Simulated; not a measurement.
# Al2 (triplet): wave-function methods side by side at distance Al1–Al2 = 2.719 Å, cc-pVTZ, part 2 of 2

Gaussian basis; cc-pVTZ, core rule «outside noble gas», up to 10 orbitals frozen. Earlier steps stand in the parts before.

### 11 CASSCF and MRCISD+Q, 6 electrons in 8 orbitals

File in.yaml:

```yaml
crystal:
  periodic: [false, false, false]
  atoms:
    - {symbol: Al, position_ang: [0.000000, 0.000000, 0.000000]}
    - {symbol: Al, position_ang: [0.000000, 0.000000, 2.719000]}
basis:
  gaussian: {orbitals: cc-pVTZ}
magnetization: {spin_polarized: false, initial_magnetization: 2}
correlation: {method: fic_mrcisd_q, electrons: outside_noble_gas, active_space: {window: {electrons: 6, orbitals: 8}, shells: [{species: Al, l: s, shell: 3}, {species: Al, l: p, shell: 3}]}}
```

On the command line:

```bash
> dft run in.yaml --threads 2 --pin off --events-out ev --progress --plain --max-ram 24576MiB --backend cuda --devices 0, --max-vram 18GiB
```

The program printed, cut to the lines that bear on the results:

```text
Functional definition: HF
  name "HF"
  cite "Fock, Z. Phys. 61, 126 (1930) doi:10.1007/BF01340294"
  parent pbe
[...]
767 factors; integrals over basis functions are off by at most 1.9e-7 eV
[...]
mean field -13164.36615318 eV, -483.7815330014 hartree, gradient 7.2e-6 eV, S^2 2.000000; 13 other end points of the search recorded, 0 dependent functions left out
reference -13164.36615318 eV, -483.7815330014 hartree; 14, 12 occupied and 54, 56 virtual orbitals, 767 factors
state -13165.89687263 eV, -483.8377859038 hartree
contracted CI cycle   1: correlation 0.00000000 eV, 0.0000000000 hartree, residual 8.04e0 eV
contracted CI cycle   2: correlation -1.84389584 eV, -0.0677619223 hartree, residual 1.98e0 eV
contracted CI cycle   3: correlation -1.94843264 eV, -0.0716035790 hartree, residual 5.17e-1 eV
contracted CI cycle   4: correlation -1.95513048 eV, -0.0718497201 hartree, residual 1.36e-1 eV
contracted CI cycle   5: correlation -1.95561158 eV, -0.0718674001 hartree, residual 4.10e-2 eV
contracted CI cycle   6: correlation -1.95565633 eV, -0.0718690444 hartree, residual 1.23e-2 eV
contracted CI cycle   7: correlation -1.95565997 eV, -0.0718691784 hartree, residual 3.40e-3 eV
contracted CI cycle   8: correlation -1.95566025 eV, -0.0718691886 hartree, residual 9.64e-4 eV
state -13165.89687263 eV, -483.8377859038 hartree; corrected -13168.00159503 eV, -483.9151330254 hartree
Total energy: -13168.00159503 eV, -483.9151330254 hartree
Checks for a lower state left out: starts, orbital_swaps
```

It took 4.1 s on 1 × H100 (card shared with other runs) with 2 threads of AMD EPYC 7R13, shared host; peak host memory 0.83 GiB.

From the report: 392 determinants; active occupations 1.95, 1.88, 1.00, 0.98, 0.06, 0.05, 0.05, 0.03.

### 12 CASSCF and NEVPT2, 6 electrons in 8 orbitals

File in.yaml:

```yaml
crystal:
  periodic: [false, false, false]
  atoms:
    - {symbol: Al, position_ang: [0.000000, 0.000000, 0.000000]}
    - {symbol: Al, position_ang: [0.000000, 0.000000, 2.719000]}
basis:
  gaussian: {orbitals: cc-pVTZ}
magnetization: {spin_polarized: false, initial_magnetization: 2}
correlation: {method: sc_nevpt2, electrons: outside_noble_gas, active_space: {window: {electrons: 6, orbitals: 8}, shells: [{species: Al, l: s, shell: 3}, {species: Al, l: p, shell: 3}]}}
```

On the command line:

```bash
> dft run in.yaml --threads 1 --pin off --events-out ev --progress --plain --max-ram 4096MiB --backend cpu
```

The program printed, cut to the lines that bear on the results:

```text
Functional definition: HF
  name "HF"
  cite "Fock, Z. Phys. 61, 126 (1930) doi:10.1007/BF01340294"
  parent pbe
[...]
767 factors; integrals over basis functions are off by at most 1.9e-7 eV
[...]
mean field -13164.36615318 eV, -483.7815330014 hartree, gradient 7.1e-6 eV, S^2 2.000000; 13 other end points of the search recorded, 0 dependent functions left out
reference -13164.36615318 eV, -483.7815330014 hartree; 14, 12 occupied and 54, 56 virtual orbitals, 767 factors
state -13165.89687263 eV, -483.8377859038 hartree
state -13165.89687263 eV, -483.8377859038 hartree; corrected -13167.45312770 eV, -483.8949772226 hartree
Total energy: -13167.45312770 eV, -483.8949772226 hartree
Checks for a lower state left out: starts, orbital_swaps
```

Run time: 3.4 s. Hardware: 1 thread of AMD EPYC 7R13, shared host.

From the report: 392 determinants; active occupations 1.95, 1.88, 1.00, 0.98, 0.06, 0.05, 0.05, 0.03.

### 13 Full CI

File in.yaml:

```yaml
crystal:
  periodic: [false, false, false]
  atoms:
    - {symbol: Al, position_ang: [0.000000, 0.000000, 0.000000]}
    - {symbol: Al, position_ang: [0.000000, 0.000000, 2.719000]}
basis:
  gaussian: {orbitals: cc-pVTZ}
magnetization: {spin_polarized: false, initial_magnetization: 2}
correlation: {method: fci, electrons: outside_noble_gas}
```

On the command line:

```bash
> dft run in.yaml --threads 2 --pin off --events-out ev --progress --plain --max-ram 24576MiB --backend cuda --devices 0, --max-vram 18GiB
```

The program printed, cut to the lines that bear on the results:

```text
Functional definition: HF
  name "HF"
  cite "Fock, Z. Phys. 61, 126 (1930) doi:10.1007/BF01340294"
  parent pbe
[...]
767 factors; integrals over basis functions are off by at most 1.9e-7 eV
[...]
mean field -13164.36615318 eV, -483.7815330014 hartree, gradient 7.2e-6 eV, S^2 2.000000; 13 other end points of the search recorded, 0 dependent functions left out
[...]
determinant -13164.36615318 eV, -483.7815330014 hartree, with singles and doubles -13167.84958795 eV, -483.9095468683 hartree
determinant -13163.97713408 eV, -483.7672368131 hartree, with singles and doubles -13167.59960556 eV, -483.9003601847 hartree
determinant -13164.36615318 eV, -483.7815330014 hartree, with singles and doubles -13167.75174543 eV, -483.9059512220 hartree
determinant -13163.97713408 eV, -483.7672368131 hartree, with singles and doubles -13167.49986264 eV, -483.8966947001 hartree
10 core orbitals not correlated: weight in the atoms' cores, before any rotation towards them, 1.000 or more for the frozen orbitals, at most 0.000 for the correlated occupied ones
reference -13164.36615318 eV, -483.7815330014 hartree; 4, 2 occupied and 54, 56 virtual orbitals, 767 factors
state -13167.99068199 eV, -483.9147319786 hartree
Total energy: -13167.99068199 eV, -483.9147319786 hartree
```

Run time: 41 s. Hardware: 1 × H100 (card shared with other runs) with 2 threads of AMD EPYC 7R13, shared host; peak host memory 1.1 GiB.

From the report: 119,011,200 determinants, symmetry B2u.

### 14 How many determinants matter

Natural occupations of the FCI state about the gap (report; correlated orbitals 1 to 10): 1.904, 1.852, 0.979, 0.957, 0.063, 0.055, 0.042, 0.038, 0.018, 0.016. The count of effectively unpaired electrons, Σ n²(2 − n)², is 2.15; a single determinant of this spin has 2.

### 15 Misses and costs

The yardstick is full CI for this spin, exact in this basis with these frozen cores. Rows without a time come out of other runs: HF, MP2 and CCSD of CCSD(T), CCSDT of CCSDT(Q), CASSCF and MRCISD of the multireference runs. The times of RCCSD(T), UCCSD(T) include forces.

Differences are taken before rounding.

| method | energy from the lowest ROHF (meV) | from FCI (meV) | time |
| --- | --- | --- | --- |
| ROHF | 0.0 | +3624.5 |  |
| UHF | -155.9 | +3468.7 |  |
| RMP2 | -2676.7 | +947.9 |  |
| UMP2 | -2643.7 | +980.8 |  |
| CISD | -3225.8 | +398.7 | 3 s |
| RCCSD | -3385.6 | +238.9 |  |
| UCCSD | -3394.1 | +230.4 |  |
| RCCSD(T) | -3566.5 | +58.1 | 11 s |
| UCCSD(T) | -3566.0 | +58.5 | 12 s |
| BCCD(T) | -3566.1 | +58.4 | 8.5 s |
| RCCSDT | -3611.6 | +12.9 |  |
| UCCSDT | -3612.8 | +11.8 |  |
| RCCSDT(Q) | -3622.3 | +2.3 | 10 s (GPU) |
| UCCSDT(Q) | -3623.3 | +1.3 | 9 s (GPU) |
| CASSCF pair | -405.8 | +3218.7 |  |
| NEVPT2 pair | -2667.3 | +957.2 | 7.5 s |
| MRCISD pair | -3254.9 | +369.7 |  |
| MRCISD+Q pair | -3611.9 | +12.7 | 7.5 s (GPU) |
| CASSCF valence | -1530.7 | +2093.8 |  |
| NEVPT2 valence | -3087.0 | +537.6 | 3.4 s |
| MRCISD valence | -3486.4 | +138.1 |  |
| MRCISD+Q valence | -3635.4 | -10.9 | 4.1 s (GPU) |
| FCI | -3624.5 | 0 | 41 s (GPU) |

Some runs used a GPU and others CPU threads alone; cost is compared among the CPU runs only.

Among the levels timed on like hardware, those that no quicker one beats, quickest first: CISD (3 s, +398.7 meV); BCCD(T) (8.5 s, +58.4 meV); RCCSD(T) (11 s, +58.1 meV).

### 16 What came out

The summary covers parts 1 to 2.

```
                         quantity                                                                  value
          FCI from the ROHF energy                                                             -3.6245 eV
                    RMP2 from FCI                                                             +947.9 meV
                    UMP2 from FCI                                                             +980.8 meV
                   RCCSD from FCI                                                             +238.9 meV
                RCCSD(T) from FCI                                                              +58.1 meV
                UCCSD(T) from FCI                                                              +58.5 meV
               RCCSDT(Q) from FCI                                                               +2.3 meV
               UCCSDT(Q) from FCI                                                               +1.3 meV
             NEVPT2 pair from FCI                                                             +957.2 meV
           MRCISD+Q pair from FCI                                                              +12.7 meV
          NEVPT2 valence from FCI                                                             +537.6 meV
levels within 1 kcal/mol (43 meV)  RCCSDT, UCCSDT, RCCSDT(Q), UCCSDT(Q), MRCISD+Q pair, MRCISD+Q valence
                    T1 diagnostic                                                                  0.031
   effectively unpaired electrons                                                                   2.15
```

In words: RCCSD(T) lands +58.1 meV from the yardstick (1.6 % of the correlation energy). MRCISD+Q valence falls below full CI: the +Q correction isn't variational, and the cores differ from full CI's. One determinant dominates. Of the multireference levels listed MRCISD+Q valence comes nearest in total energy (-10.9 meV), which doesn't show that its space is the better one. These misses are within one basis, not against nature; the frozen cores of restricted and unrestricted runs differ, which can shift their rows.

Levels on UHF freeze UHF's core orbitals, full CI those of ROHF, so the U rows can settle a little off it for that reason alone.

With open shells the CI space here admits some triples and quadruples, so it is larger than plain CISD.

RCCSD(T) reaches 58.1 meV from the reference in 11 s; the quickest level in the cost chart, CISD, takes 3 s and misses by 398.7 meV.
